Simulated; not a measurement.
# B2 (triplet): the correlation ladder at distance B1–B2 = 4.237 Å, cc-pVTZ

How much of the correlation energy of B2 (triplet) does each wave-function method recover here?

Method: cc-pVTZ, core rule «outside noble gas», up to 2 orbitals frozen; program: unnamed code, Gaussian basis.

To be run: UHF; CCSD(T) on ROHF; CCSD(T) on UHF; BCCD(T) on ROHF; CISD; CCSDT(Q) on ROHF; CCSDT(Q) on UHF; CASSCF and MRCISD+Q, 4 electrons in 4 orbitals; CASSCF and NEVPT2, 4 electrons in 4 orbitals; CASSCF and MRCISD+Q, 6 electrons in 8 orbitals; CASSCF and NEVPT2, 6 electrons in 8 orbitals.

13 further runs of the same task are left out: 10 that didn't finish, 3 set aside as unsound or not needed.

### Step 1. What is computed

The geometry derives from a PBE0/def2-TZVP stationary point (not a proven minimum). One bond is set to the value named and the two fragments are kept rigid.

2 atoms, charge 0, spin multiplicity 3.

Atoms are counted from 1 here; the program's logs count them from 0.

No contacts short enough for the rule that draws bonds.

In the tables R marks a restricted open-shell determinant and U an unrestricted one; 'pair' is the active space of 4 electrons in 4 orbitals; 'valence' is the active space of 6 electrons in 8 orbitals; energies count from the table's Hartree-Fock row.

### Step 2. UHF

Contents of in.yaml:

```yaml
crystal:
  periodic: [false, false, false]
  atoms:
    - {symbol: B, position_ang: [0.000000, 0.000000, 0.000000]}
    - {symbol: B, position_ang: [0.000000, 0.000000, 4.237000]}
basis:
  gaussian: {orbitals: cc-pVTZ}
magnetization: {spin_polarized: true, initial_magnetization: 2}
hamiltonian: {xc: hf}
output: {orbitals: {seedname: orbitals}}
```

Command:

```sh
> dft run in.yaml --threads 1 --pin off --events-out ev --progress --plain --max-ram 2393MiB
```

The log of the run:

```text
Functional definition: HF
  name "HF"
  cite "Fock, Z. Phys. 61, 126 (1930) doi:10.1007/BF01340294"
  parent pbe
  exchange = exact_x
  correlation = 0
506 factors; their error is unknown
mean field evaluation 1: about -1332.2442 eV, gradient 3.6e0 eV
mean field evaluation 2: about -1332.4127 eV, gradient 1.5e0 eV
mean field evaluation 4: about -1332.4563 eV, gradient 3.0e-1 eV
mean field evaluation 8: about -1332.4645 eV, gradient 7.6e-2 eV
mean field evaluation 16: about -1332.4734 eV, gradient 1.9e-5 eV
mean field evaluation 32: about -1335.1179 eV, gradient 6.1e-6 eV
mean field evaluation 64: about -1335.1143 eV, gradient 7.3e-3 eV
mean field evaluation 96: about -1335.0998 eV, gradient 7.6e-2 eV
mean field evaluation 128: about -1330.6658 eV, gradient 5.2e0 eV
mean field evaluation 160: about -1335.1027 eV, gradient 2.6e-2 eV
mean field evaluation 192: about -1335.1168 eV, gradient 5.2e-1 eV
mean field evaluation 224: about -1335.0946 eV, gradient 3.6e-1 eV
mean field evaluation 256: about -1335.0988 eV, gradient 3.5e-2 eV
mean field evaluation 288: about -1332.4645 eV, gradient 7.6e-2 eV
mean field -1335.11789465 eV, -49.0646776529 hartree, gradient 6.1e-6 eV, S^2 2.020727; 9 other end points of the search recorded, 0 dependent functions left out
reference -1335.11789465 eV, -49.0646776529 hartree; 6, 4 occupied and 54, 56 virtual orbitals, 506 factors
Total energy: -1335.11789465 eV, -49.0646776529 hartree
```

Wall time 1.7 s (1 thread of Arm Neoverse V1, shared host).

From the report: ⟨S²⟩ of the determinant 2.021 (pure triplet: 2.00).

### Step 3. CCSD(T) on ROHF

Contents of in.yaml:

```yaml
crystal:
  periodic: [false, false, false]
  atoms:
    - {symbol: B, position_ang: [0.000000, 0.000000, 0.000000]}
    - {symbol: B, position_ang: [0.000000, 0.000000, 4.237000]}
basis:
  gaussian: {orbitals: cc-pVTZ}
magnetization: {spin_polarized: false, initial_magnetization: 2}
correlation: {method: ccsd_t, electrons: outside_noble_gas}
```

Same command.

The log of the run, shortened:

```text
Functional definition: HF
  name "HF"
  cite "Fock, Z. Phys. 61, 126 (1930) doi:10.1007/BF01340294"
  parent pbe
[...]
350 factors; integrals over basis functions are off by at most 7.9e-4 eV
[...]
mean field -1334.90561885 eV, -49.0568766613 hartree, gradient 1.7e-6 eV, S^2 2.000000; 25 other end points of the search recorded, 0 dependent functions left out
[...]
determinant -1334.90561885 eV, -49.0568766613 hartree, with singles and doubles -1338.77746197 eV, -49.1991642715 hartree
determinant -1334.90030770 eV, -49.0566814799 hartree, with singles and doubles -1338.77211273 eV, -49.1989676905 hartree
determinant -1334.88608524 eV, -49.0561588142 hartree, with singles and doubles -1338.75621429 eV, -49.1983834334 hartree
determinant -1334.87629133 eV, -49.0557988947 hartree, with singles and doubles -1338.74680367 eV, -49.1980375998 hartree
[...]
determinant -1334.90030770 eV, -49.0566814799 hartree, with singles and doubles -1338.63811171 eV, -49.1940432438 hartree
determinant -1334.88608524 eV, -49.0561588142 hartree, with singles and doubles -1338.62290856 eV, -49.1934845384 hartree
determinant -1334.87629133 eV, -49.0557988947 hartree, with singles and doubles -1338.61418339 eV, -49.1931638942 hartree
determinant -1334.82131460 eV, -49.0537785372 hartree, with singles and doubles -1338.56945287 eV, -49.1915200781 hartree
2 core orbitals not correlated: weight in the atoms' cores, before any rotation towards them, 1.000 or more for the frozen orbitals, at most 0.000 for the correlated occupied ones
reference -1334.90561885 eV, -49.0568766613 hartree; 4, 2 occupied and 54, 56 virtual orbitals, 350 factors
second order -2.49857616 eV of doubles, -0.13284943 eV of singles
cycle   1  -3.73805490 eV  change   -7.2e-7 eV  update   3.8e-6
perturbative correction -0.08089840 eV, -0.0029729614 hartree
Total energy: -1338.72457215 eV, -49.1972206065 hartree
```

It took 11 s on 1 thread of Arm Neoverse V1, shared host.

From the report: correlation -3.8190 eV; T1 0.023; largest double amplitude 0.10.

### Step 4. CCSD(T) on UHF

Edit in.yaml of step 3 so:

```diff
@@ -7,3 +7,3 @@
   gaussian: {orbitals: cc-pVTZ}
-magnetization: {spin_polarized: false, initial_magnetization: 2}
+magnetization: {spin_polarized: true, initial_magnetization: 2}
 correlation: {method: ccsd_t, electrons: outside_noble_gas}
```

Same command.

The log of the run, shortened:

```text
Functional definition: HF
  name "HF"
  cite "Fock, Z. Phys. 61, 126 (1930) doi:10.1007/BF01340294"
  parent pbe
[...]
350 factors; integrals over basis functions are off by at most 7.9e-4 eV
[...]
mean field -1335.11789012 eV, -49.0646774864 hartree, gradient 5.2e-10 eV, S^2 2.020727; 28 other end points of the search recorded, 0 dependent functions left out
determinant -1335.11789012 eV, -49.0646774864 hartree, with singles and doubles -1338.77355361 eV, -49.1990206417 hartree
determinant -1335.11287470 eV, -49.0644931732 hartree, with singles and doubles -1338.77131861 eV, -49.1989385072 hartree
determinant -1335.09983028 eV, -49.0640137998 hartree, with singles and doubles -1338.75507417 eV, -49.1983415349 hartree
determinant -1335.09071671 eV, -49.0636788822 hartree, with singles and doubles -1338.74508235 eV, -49.1979743424 hartree
[...]
determinant -1335.11287470 eV, -49.0644931732 hartree, with singles and doubles -1338.64590769 eV, -49.1943297408 hartree
determinant -1335.09983028 eV, -49.0640137998 hartree, with singles and doubles -1338.63079274 eV, -49.1937742765 hartree
determinant -1335.09071671 eV, -49.0636788822 hartree, with singles and doubles -1338.62207618 eV, -49.1934539489 hartree
determinant -1335.03749994 eV, -49.0617232017 hartree, with singles and doubles -1338.57746370 eV, -49.1918144705 hartree
2 core orbitals not correlated: weight in the atoms' cores, before any rotation towards them, 1.000 or more for the frozen orbitals, at most 0.000 for the correlated occupied ones
reference -1335.11789012 eV, -49.0646774864 hartree; 4, 2 occupied and 54, 56 virtual orbitals, 350 factors
second order -2.41250733 eV of doubles, -0.00000000 eV of singles
cycle   1  -3.53360764 eV  change   -1.4e-6 eV  update   3.4e-6
perturbative correction -0.07411626 eV, -0.0027237223 hartree
Total energy: -1338.72561401 eV, -49.1972588942 hartree
```

It took 11 s on 1 thread of Arm Neoverse V1, shared host.

From the report: ⟨S²⟩ of the determinant 2.021 (pure triplet: 2.00); correlation -3.6077 eV; T1 0.014; largest double amplitude 0.10.

### Step 5. BCCD(T) on ROHF

Contents of in.yaml:

```yaml
crystal:
  periodic: [false, false, false]
  atoms:
    - {symbol: B, position_ang: [0.000000, 0.000000, 0.000000]}
    - {symbol: B, position_ang: [0.000000, 0.000000, 4.237000]}
basis:
  gaussian: {orbitals: cc-pVTZ}
magnetization: {spin_polarized: false, initial_magnetization: 2}
correlation: {method: bccd_t, electrons: outside_noble_gas}
```

The command is unchanged.

The log of the run, shortened:

```text
Functional definition: HF
  name "HF"
  cite "Fock, Z. Phys. 61, 126 (1930) doi:10.1007/BF01340294"
  parent pbe
[...]
350 factors; integrals over basis functions are off by at most 7.9e-4 eV
[...]
mean field -1334.90561885 eV, -49.0568766613 hartree, gradient 1.7e-6 eV, S^2 2.000000; 25 other end points of the search recorded, 0 dependent functions left out
[...]
determinant -1334.90561885 eV, -49.0568766613 hartree, with singles and doubles -1338.77746197 eV, -49.1991642715 hartree
determinant -1334.90030770 eV, -49.0566814799 hartree, with singles and doubles -1338.77211273 eV, -49.1989676905 hartree
determinant -1334.88608524 eV, -49.0561588142 hartree, with singles and doubles -1338.75621429 eV, -49.1983834334 hartree
determinant -1334.87629133 eV, -49.0557988947 hartree, with singles and doubles -1338.74680367 eV, -49.1980375998 hartree
[...]
determinant -1334.90030770 eV, -49.0566814799 hartree, with singles and doubles -1338.63811171 eV, -49.1940432438 hartree
determinant -1334.88608524 eV, -49.0561588142 hartree, with singles and doubles -1338.62290856 eV, -49.1934845384 hartree
determinant -1334.87629133 eV, -49.0557988947 hartree, with singles and doubles -1338.61418339 eV, -49.1931638942 hartree
determinant -1334.82131460 eV, -49.0537785372 hartree, with singles and doubles -1338.56945287 eV, -49.1915200781 hartree
2 core orbitals not correlated: weight in the atoms' cores, before any rotation towards them, 1.000 or more for the frozen orbitals, at most 0.000 for the correlated occupied ones
reference -1334.90561885 eV, -49.0568766613 hartree; 4, 2 occupied and 54, 56 virtual orbitals, 350 factors
second order -2.49857616 eV of doubles, -0.13284943 eV of singles
cycle   1  -3.74367231 eV  change   -5.6e-3 eV  update   1.9e-3
[...]
cycle   9  -3.74121153 eV  change   -1.4e-6 eV  update   5.2e-6
perturbative correction -0.07725461 eV, -0.0028390547 hartree
Total energy: -1338.72408499 eV, -49.1972027038 hartree
```

Wall time 12 s (1 thread of Arm Neoverse V1, shared host).

From the report: correlation -3.8185 eV; largest double amplitude 0.10.

### Step 6. CISD

Edit in.yaml of step 5 so:

```diff
@@ -8,2 +8,2 @@
 magnetization: {spin_polarized: false, initial_magnetization: 2}
-correlation: {method: bccd_t, electrons: outside_noble_gas}
+correlation: {active_space: {ras: {orbitals: [2, 2, 54], electrons: 6, max_holes: 2, max_particles: 2}, fixed_orbitals: true}}
```

Launched as before.

The log of the run, shortened:

```text
Functional definition: HF
  name "HF"
  cite "Fock, Z. Phys. 61, 126 (1930) doi:10.1007/BF01340294"
  parent pbe
[...]
350 factors; integrals over basis functions are off by at most 7.9e-4 eV
[...]
mean field -1334.90561885 eV, -49.0568766613 hartree, gradient 1.7e-6 eV, S^2 2.000000; 21 other end points of the search recorded, 0 dependent functions left out
reference -1334.90561885 eV, -49.0568766613 hartree; 6, 4 occupied and 54, 56 virtual orbitals, 350 factors
state -1338.41948261 eV, -49.1860087725 hartree
Total energy: -1338.41948261 eV, -49.1860087725 hartree
```

Run time: 3.1 s. Hardware: 1 thread of Arm Neoverse V1, shared host.

From the report: 31,000 determinants.

### Step 7. CCSDT(Q) on ROHF

Edit in.yaml of step 6 so:

```diff
@@ -8,2 +8,2 @@
 magnetization: {spin_polarized: false, initial_magnetization: 2}
-correlation: {active_space: {ras: {orbitals: [2, 2, 54], electrons: 6, max_holes: 2, max_particles: 2}, fixed_orbitals: true}}
+correlation: {method: ccsdt_q, electrons: outside_noble_gas}
```

Same command.

The log of the run, shortened:

```text
Functional definition: HF
  name "HF"
  cite "Fock, Z. Phys. 61, 126 (1930) doi:10.1007/BF01340294"
  parent pbe
[...]
624 factors; integrals over basis functions are off by at most 9.0e-8 eV
[...]
mean field -1334.90563219 eV, -49.0568771514 hartree, gradient 1.5e-6 eV, S^2 2.000000; 26 other end points of the search recorded, 0 dependent functions left out
[...]
determinant -1334.90563219 eV, -49.0568771514 hartree, with singles and doubles -1338.77749745 eV, -49.1991655755 hartree
determinant -1334.90031830 eV, -49.0566818694 hartree, with singles and doubles -1338.77214547 eV, -49.1989688938 hartree
determinant -1334.88609862 eV, -49.0561593059 hartree, with singles and doubles -1338.75625031 eV, -49.1983847574 hartree
determinant -1334.87630645 eV, -49.0557994504 hartree, with singles and doubles -1338.74684219 eV, -49.1980390154 hartree
[...]
determinant -1334.90031830 eV, -49.0566818694 hartree, with singles and doubles -1338.63813507 eV, -49.1940441021 hartree
determinant -1334.88609862 eV, -49.0561593059 hartree, with singles and doubles -1338.62293445 eV, -49.1934854899 hartree
determinant -1334.87630645 eV, -49.0557994504 hartree, with singles and doubles -1338.61421061 eV, -49.1931648945 hartree
determinant -1334.82132460 eV, -49.0537789047 hartree, with singles and doubles -1338.56947437 eV, -49.1915208679 hartree
2 core orbitals not correlated: weight in the atoms' cores, before any rotation towards them, 1.000 or more for the frozen orbitals, at most 0.000 for the correlated occupied ones
reference -1334.90563219 eV, -49.0568771514 hartree; 4, 2 occupied and 54, 56 virtual orbitals, 624 factors
second order -2.49859688 eV of doubles, -0.13284937 eV of singles
cycle   1  -3.28289360 eV  change   -6.5e-1 eV  update   8.6e-2
[...]
cycle  43  -3.84499327 eV  change   -3.7e-8 eV  update   5.5e-7
perturbative correction -0.00229238 eV, -0.0000842436 hartree
Total energy: -1338.75291785 eV, -49.1982622916 hartree
```

Wall time 58 s (1 thread of Arm Neoverse V1, shared host); peak memory 0.41 GiB.

From the report: correlation -3.8473 eV; T1 0.025; largest double amplitude 0.12.

(Continued in part 2 of 2.)
